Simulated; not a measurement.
# AlH (triplet): one geometry, many settings at distance Al1–H2 = 1.289 Å

What do other methods and options give for AlH (triplet) at this geometry, and how long do they take?

Computed with an electronic-structure code, Gaussian basis. Level: the settings change from run to run.

17 further runs of the same task are left out: 4 for a known fault of the program, 10 that didn't finish, 3 set aside as unsound or not needed.

## 1. The geometry

The geometry derives from a PBE0/def2-TZVP stationary point (not a proven minimum). One bond is set to the value named and the two fragments are kept rigid.

2 atoms, charge 0, spin multiplicity 3.

Atoms are counted from 1 here; the program's logs count them from 0.

Bond lengths: Al1–H2 1.289 Å.

## 2. CASSCF(4,5)/cc-pVDZ

in.yaml

```yaml
crystal:
  periodic: [false, false, false]
  atoms:
    - {symbol: Al, position_ang: [0.000000, 0.000000, 0.000000]}
    - {symbol: H, position_ang: [0.000000, 0.000000, 1.289000]}
basis:
  gaussian: {orbitals: cc-pVDZ}
magnetization: {spin_polarized: false, initial_magnetization: 2}
correlation: {active_space: {window: {electrons: 4, orbitals: 5}}}
```

Started as:

```bash
$ dft run in.yaml --threads 1 --pin off --events-out ev --progress --plain --max-ram 2393MiB
```

The program printed:

```text
Functional definition: HF
  name "HF"
  cite "Fock, Z. Phys. 61, 126 (1930) doi:10.1007/BF01340294"
  parent pbe
  exchange = exact_x
  correlation = 0
226 factors; integrals over basis functions are off by at most 6.1e-4 eV
mean field evaluation 1: about -6594.6827 eV, gradient 5.9e0 eV
mean field evaluation 2: about -6594.6838 eV, gradient 5.9e0 eV
mean field evaluation 4: about -6595.3901 eV, gradient 7.3e-1 eV
mean field evaluation 8: about -6595.4056 eV, gradient 1.3e-4 eV
mean field evaluation 16: about -6595.4056 eV, gradient 3.3e-5 eV
mean field -6595.40561727 eV, -242.3766859082 hartree, gradient 2.0e-6 eV, S^2 2.000000; 2 other end points of the search recorded, 0 dependent functions left out
reference -6595.40561727 eV, -242.3766859082 hartree; 8, 6 occupied and 15, 17 virtual orbitals, 226 factors
state -6595.97077346 eV, -242.3974550149 hartree
Total energy: -6595.97077346 eV, -242.3974550149 hartree
```

It took 0.45 s on 1 thread of Arm Neoverse V1, shared host.

From the report: 100 determinants; active occupations 1.98, 1.00, 1.00, 0.02, 0.01.

## 3. CCSD on ROHF/aug-cc-pVDZ

in.yaml

```yaml
crystal:
  periodic: [false, false, false]
  atoms:
    - {symbol: Al, position_ang: [0.000000, 0.000000, 0.000000]}
    - {symbol: H, position_ang: [0.000000, 0.000000, 1.289000]}
basis:
  gaussian: {orbitals: aug-cc-pVDZ}
magnetization: {spin_polarized: false, initial_magnetization: 2}
correlation: {method: ccsd, electrons: outside_noble_gas, diis_vectors: 12}
accuracy: high
output: {forces: true}
```

Same command.

The program printed, shortened:

```text
Functional definition: HF
  name "HF"
  cite "Fock, Z. Phys. 61, 126 (1930) doi:10.1007/BF01340294"
  parent pbe
[...]
613 factors; integrals over basis functions are off by at most 3.6e-9 eV
[...]
mean field -6595.42750543 eV, -242.3774902834 hartree, gradient 2.8e-8 eV, S^2 2.000000; 5 other end points of the search recorded, 0 dependent functions left out
determinant -6595.42750543 eV, -242.3774902834 hartree, with singles and doubles -6596.77829439 eV, -242.4271308620 hartree
determinant -6592.05152450 eV, -242.2534252724 hartree, with singles and doubles -6593.34395717 eV, -242.3009212970 hartree
5 core orbitals not correlated: weight in the atoms' cores, before any rotation towards them, 1.000 or more for the frozen orbitals, at most 0.000 for the correlated occupied ones
reference -6595.42750543 eV, -242.3774902834 hartree; 3, 1 occupied and 28, 30 virtual orbitals, 613 factors
second order -0.97140814 eV of doubles, -0.01317541 eV of singles
cycle   1  -1.34902833 eV  change   -5.8e-2 eV  update   1.7e-2
[...]
cycle  19  -1.36265692 eV  change   1.6e-11 eV  update  2.2e-10
[...]
Total energy: -6596.79016236 eV, -242.4275670016 hartree
Atom 0 at     0.000000     0.000000     0.000000 Å, force    -0.000000     0.000000    -7.481938 eV/Å
Atom 1 at     0.000000     0.000000     1.289000 Å, force     0.000000    -0.000000     7.481938 eV/Å
Dipole moment:     0.000000     0.000000    -0.050662 e Å
```

It took 1.8 s on 1 thread of Arm Neoverse V1, shared host.

From the report: correlation -1.3627 eV; T1 0.027; largest double amplitude 0.04.

## 4. CASSCF(2,10)/cc-pVDZ

in.yaml

```yaml
crystal:
  periodic: [false, false, false]
  atoms:
    - {symbol: Al, position_ang: [0.000000, 0.000000, 0.000000]}
    - {symbol: H, position_ang: [0.000000, 0.000000, 1.289000]}
basis:
  gaussian: {orbitals: cc-pVDZ}
magnetization: {spin_polarized: false, initial_magnetization: 2}
correlation: {active_space: {window: {electrons: 2, orbitals: 10}}}
output: {forces: true}
```

The command is unchanged.

The program printed, shortened:

```text
Functional definition: HF
  name "HF"
  cite "Fock, Z. Phys. 61, 126 (1930) doi:10.1007/BF01340294"
  parent pbe
[...]
226 factors; integrals over basis functions are off by at most 6.1e-4 eV
[...]
mean field -6595.40561727 eV, -242.3766859082 hartree, gradient 2.0e-6 eV, S^2 2.000000; 2 other end points of the search recorded, 0 dependent functions left out
reference -6595.40561727 eV, -242.3766859082 hartree; 8, 6 occupied and 15, 17 virtual orbitals, 226 factors
state -6595.54059518 eV, -242.3816462549 hartree
[...]
Total energy: -6595.54059518 eV, -242.3816462549 hartree
Atom 0 at     0.000000     0.000000     0.000000 Å, force    -0.000000     0.000000    -7.429739 eV/Å
Atom 1 at     0.000000     0.000000     1.289000 Å, force     0.000000    -0.000000     7.429739 eV/Å
Dipole moment:     0.000000    -0.000000    -0.099820 e Å
```

Run time: 2.1 s. Hardware: 1 thread of Arm Neoverse V1, shared host.

From the report: 100 determinants; active occupations 0.99, 0.99, 0.00, 0.00, 0.00, 0.00, 0.00, 0.00, 0.00, 0.00.

## 5. MP2 on ROHF/6-31G

in.yaml

```yaml
crystal:
  periodic: [false, false, false]
  atoms:
    - {symbol: Al, position_ang: [0.000000, 0.000000, 0.000000]}
    - {symbol: H, position_ang: [0.000000, 0.000000, 1.289000]}
basis:
  gaussian: {orbitals: 6-31G}
magnetization: {spin_polarized: false, initial_magnetization: 2}
correlation: {method: mp2, electrons: outside_noble_gas}
```

Same command.

The program printed:

```text
Functional definition: HF
  name "HF"
  cite "Fock, Z. Phys. 61, 126 (1930) doi:10.1007/BF01340294"
  parent pbe
  exchange = exact_x
  correlation = 0
170 factors; integrals over basis functions are off by at most 1.7e-4 eV
mean field evaluation 1: about -6593.9670 eV, gradient 5.5e0 eV
mean field evaluation 2: about -6593.9695 eV, gradient 5.5e0 eV
mean field evaluation 4: about -6594.6124 eV, gradient 6.8e-1 eV
mean field evaluation 8: about -6594.6230 eV, gradient 5.7e-4 eV
mean field evaluation 16: about -6594.6230 eV, gradient 1.1e-3 eV
mean field -6594.62302741 eV, -242.3479262612 hartree, gradient 5.4e-7 eV, S^2 2.000000; 2 other end points of the search recorded, 0 dependent functions left out
mean field evaluation 32: about -6594.6270 eV, gradient 6.0e-2 eV
5 core orbitals not correlated: weight in the atoms' cores, before any rotation towards them, 1.000 or more for the frozen orbitals, at most 0.000 for the correlated occupied ones
reference -6594.62302741 eV, -242.3479262612 hartree; 3, 1 occupied and 7, 9 virtual orbitals, 170 factors
second order -0.43583025 eV of doubles, -0.00237087 eV of singles
Total energy: -6595.06122853 eV, -242.3640298555 hartree
```

Run time: 0.09 s. Hardware: 1 thread of Arm Neoverse V1, shared host.

## 6. FCI/def2-mTZVP

Edit in.yaml of step 5 so:

```diff
@@ -6,4 +6,4 @@
 basis:
-  gaussian: {orbitals: 6-31G}
+  gaussian: {orbitals: def2-mTZVP}
 magnetization: {spin_polarized: false, initial_magnetization: 2}
-correlation: {method: mp2, electrons: outside_noble_gas}
+correlation: {method: fci, electrons: outside_noble_gas}
```

Same command.

The program printed:

```text
Functional definition: HF
  name "HF"
  cite "Fock, Z. Phys. 61, 126 (1930) doi:10.1007/BF01340294"
  parent pbe
  exchange = exact_x
  correlation = 0
354 factors; integrals over basis functions are off by at most 2.5e-7 eV
mean field evaluation 1: about -6594.6663 eV, gradient 6.4e0 eV
mean field evaluation 2: about -6594.6674 eV, gradient 6.4e0 eV
mean field evaluation 4: about -6595.3474 eV, gradient 7.5e-1 eV
mean field evaluation 8: about -6595.3597 eV, gradient 1.7e-3 eV
mean field evaluation 16: about -6595.3597 eV, gradient 5.3e-4 eV
mean field -6595.35965547 eV, -242.3749968434 hartree, gradient 5.2e-6 eV, S^2 2.000000; 2 other end points of the search recorded, 0 dependent functions left out
mean field evaluation 32: about -6595.3749 eV, gradient 5.8e-5 eV
5 core orbitals not correlated: weight in the atoms' cores, before any rotation towards them, 1.000 or more for the frozen orbitals, at most 0.000 for the correlated occupied ones
reference -6595.35965547 eV, -242.3749968434 hartree; 3, 1 occupied and 17, 19 virtual orbitals, 354 factors
state -6596.30957660 eV, -242.4099058009 hartree
Total energy: -6596.30957660 eV, -242.4099058009 hartree
```

Run time: 0.54 s. Hardware: 1 thread of Arm Neoverse V1, shared host.

From the report: 9,024 determinants, symmetry B1.

## 7. BCCD on UHF/cc-pVTZ

in.yaml

```yaml
crystal:
  periodic: [false, false, false]
  atoms:
    - {symbol: Al, position_ang: [0.000000, 0.000000, 0.000000]}
    - {symbol: H, position_ang: [0.000000, 0.000000, 1.289000]}
basis:
  gaussian: {orbitals: cc-pVTZ}
magnetization: {spin_polarized: true, initial_magnetization: 2}
correlation: {method: bccd, electrons: outside_noble_gas}
scf: {omitted_lower_state_checks: [cluster_reference]}
```

The command is unchanged.

The program printed, shortened:

```text
Functional definition: HF
  name "HF"
  cite "Fock, Z. Phys. 61, 126 (1930) doi:10.1007/BF01340294"
  parent pbe
[...]
294 factors; integrals over basis functions are off by at most 1.3e-3 eV
[...]
mean field -6595.65143776 eV, -242.3857196446 hartree, gradient 7.5e-6 eV, S^2 2.002744; 2 other end points of the search recorded, 0 dependent functions left out
5 core orbitals not correlated: weight in the atoms' cores, before any rotation towards them, 1.000 or more for the frozen orbitals, at most 0.000 for the correlated occupied ones
reference -6595.65143776 eV, -242.3857196446 hartree; 3, 1 occupied and 40, 42 virtual orbitals, 294 factors
second order -1.15071753 eV of doubles, -0.00000000 eV of singles
cycle   1  -1.38650862 eV  change   -2.4e-1 eV  update   4.4e-2
[...]
cycle  10  -1.50181160 eV  change   -2.0e-6 eV  update   2.0e-6
Total energy: -6597.15324936 eV, -242.4409102029 hartree
Checks for a lower state left out: cluster_reference
```

Wall time 0.66 s (1 thread of Arm Neoverse V1, shared host).

From the report: ⟨S²⟩ of the determinant 2.003 (pure triplet: 2.00); correlation -1.5018 eV; largest double amplitude 0.04.

## 8. BCCD/cc-pVTZ

in.yaml

```yaml
crystal:
  periodic: [false, false, false]
  atoms:
    - {symbol: Al, position_ang: [0.000000, 0.000000, 0.000000]}
    - {symbol: H, position_ang: [0.000000, 0.000000, 1.289000]}
basis:
  gaussian: {orbitals: cc-pVTZ}
magnetization: {spin_polarized: false, initial_magnetization: 2}
hamiltonian: {xc: {name: B3LYP}}
correlation: {method: bccd, electrons: outside_noble_gas}
```

Launched as before.

The program printed, shortened:

```text
Functional definition: B3LYP
  name "B3LYP"
  cite "Stephens, Devlin, Chabalowski & Frisch, J. Phys. Chem. 98, 11623 (1994) doi:10.1021/j100096a001"
  cite "Becke, Phys. Rev. A 38, 3098 (1988) doi:10.1103/PhysRevA.38.3098"
  cite "Lee, Yang & Parr, Phys. Rev. B 37, 785 (1988) doi:10.1103/PhysRevB.37.785"
  cite "Vosko, Wilk & Nusair, Can. J. Phys. 58, 1200 (1980) doi:10.1139/p80-159"
[...]
294 factors; integrals over basis functions are off by at most 1.3e-3 eV
[...]
mean field -6609.73884156 eV, -242.9034221856 hartree, gradient 8.2e-6 eV, S^2 2.000000; 2 other end points of the search recorded, 0 dependent functions left out
[...]
5 core orbitals not correlated: weight in the atoms' cores, before any rotation towards them, 1.000 or more for the frozen orbitals, at most 0.000 for the correlated occupied ones
reference -6595.39737204 eV, -242.3763829014 hartree; 3, 1 occupied and 40, 42 virtual orbitals, 294 factors
second order -1.25289382 eV of doubles, -0.11465860 eV of singles
cycle   1  -1.59757229 eV  change   -2.3e-1 eV  update   3.9e-2
[...]
cycle  10  -1.68672053 eV  change   -1.3e-6 eV  update   1.5e-6
Total energy: -6597.08409257 eV, -242.4383687378 hartree
```

Run time: 1.5 s. Hardware: 1 thread of Arm Neoverse V1, shared host.

From the report: correlation -1.6867 eV; largest double amplitude 0.04.

## 9. NEVPT4(SD)(4,3)/def2-SVP

in.yaml

```yaml
crystal:
  periodic: [false, false, false]
  atoms:
    - {symbol: Al, position_ang: [0.000000, 0.000000, 0.000000]}
    - {symbol: H, position_ang: [0.000000, 0.000000, 1.289000]}
basis:
  gaussian: {orbitals: def2-SVP}
magnetization: {spin_polarized: false, initial_magnetization: 2}
correlation: {method: fic_nevpt4_sd, electrons: outside_noble_gas, active_space: {window: {electrons: 4, orbitals: 3}}}
scf: {lower_state_search: off}
```

Launched as before.

The program printed, shortened:

```text
Functional definition: HF
  name "HF"
  cite "Fock, Z. Phys. 61, 126 (1930) doi:10.1007/BF01340294"
  parent pbe
[...]
211 factors; integrals over basis functions are off by at most 8.2e-4 eV
[...]
mean field -6593.19522002 eV, -242.2954553074 hartree, gradient 2.9e-6 eV, S^2 2.000000; 0 other end points of the search recorded, 0 dependent functions left out
reference -6593.19522002 eV, -242.2954553074 hartree; 8, 6 occupied and 15, 17 virtual orbitals, 211 factors
state -6593.19522002 eV, -242.2954553074 hartree
state -6593.19522002 eV, -242.2954553074 hartree; corrected -6594.40052895 eV, -242.3397495936 hartree
Total energy: -6594.40052895 eV, -242.3397495936 hartree
Checks for a lower state left out: stability, starts, cluster_reference, orbital_swaps, neighbouring_geometries, increment
```

Wall time 0.21 s (1 thread of Arm Neoverse V1, shared host).

From the report: 4 determinants; active occupations 2.00, 1.00, 1.00.

## 10. CASCI(4,4)/6-31G*

in.yaml

```yaml
crystal:
  periodic: [false, false, false]
  atoms:
    - {symbol: Al, position_ang: [0.000000, 0.000000, 0.000000]}
    - {symbol: H, position_ang: [0.000000, 0.000000, 1.289000]}
basis:
  gaussian: {orbitals: "6-31G*"}
magnetization: {spin_polarized: false, initial_magnetization: 2}
correlation: {active_space: {window: {electrons: 4, orbitals: 4}, fixed_orbitals: true}}
accuracy: high
```

Launched as before.

The program printed:

```text
Functional definition: HF
  name "HF"
  cite "Fock, Z. Phys. 61, 126 (1930) doi:10.1007/BF01340294"
  parent pbe
  exchange = exact_x
  correlation = 0
327 factors; integrals over basis functions are off by at most 2.4e-9 eV
mean field evaluation 1: about -6594.2218 eV, gradient 5.9e0 eV
mean field evaluation 2: about -6594.2254 eV, gradient 5.9e0 eV
mean field evaluation 4: about -6594.9176 eV, gradient 7.2e-1 eV
mean field evaluation 8: about -6594.9310 eV, gradient 5.7e-4 eV
mean field evaluation 16: about -6594.9310 eV, gradient 9.5e-3 eV
mean field -6594.93097128 eV, -242.3592429898 hartree, gradient 2.3e-8 eV, S^2 2.000000; 2 other end points of the search recorded, 0 dependent functions left out
reference -6594.93097128 eV, -242.3592429898 hartree; 8, 6 occupied and 13, 15 virtual orbitals, 327 factors
state -6594.95606080 eV, -242.3601650128 hartree
Total energy: -6594.95606080 eV, -242.3601650128 hartree
```

Run time: 0.15 s. Hardware: 1 thread of Arm Neoverse V1, shared host.

From the report: 8 determinants; active occupations 2.00, 1.00, 1.00, 0.00.

## 11. The runs in one table

```csv
level,correlated,functions,energy (eV),time
"CASSCF(4,5)/cc-pVDZ",,23,-6595.9708,0.45 s
CCSD on ROHF/aug-cc-pVDZ,outside noble gas,36,-6596.7902,1.8 s
"CASSCF(2,10)/cc-pVDZ",,23,-6595.5406,2.1 s
MP2 on ROHF/6-31G,outside noble gas,15,-6595.0612,0.09 s
FCI/def2-mTZVP,outside noble gas,25,-6596.3096,0.54 s
BCCD on UHF/cc-pVTZ,outside noble gas,48,-6597.1532,0.66 s
BCCD/cc-pVTZ (on B3LYP orbitals),outside noble gas,48,-6597.0841,1.5 s
"NEVPT4(SD)(4,3)/def2-SVP",outside noble gas,23,-6594.4005,0.21 s
"CASCI(4,4)/6-31G*",,21,-6594.9561,0.15 s
```

## 12. What came out

```
quantity                        value
    runs                            9
quickest    MP2 on ROHF/6-31G, 0.09 s
 slowest  CASSCF(2,10)/cc-pVDZ, 2.1 s
```

Total energies in different bases, with other cores or another treatment of relativity can't be set against each other. CASSCF(2,10)/cc-pVDZ took 23 times as long as MP2 on ROHF/6-31G; the jobs differ in more than the method.
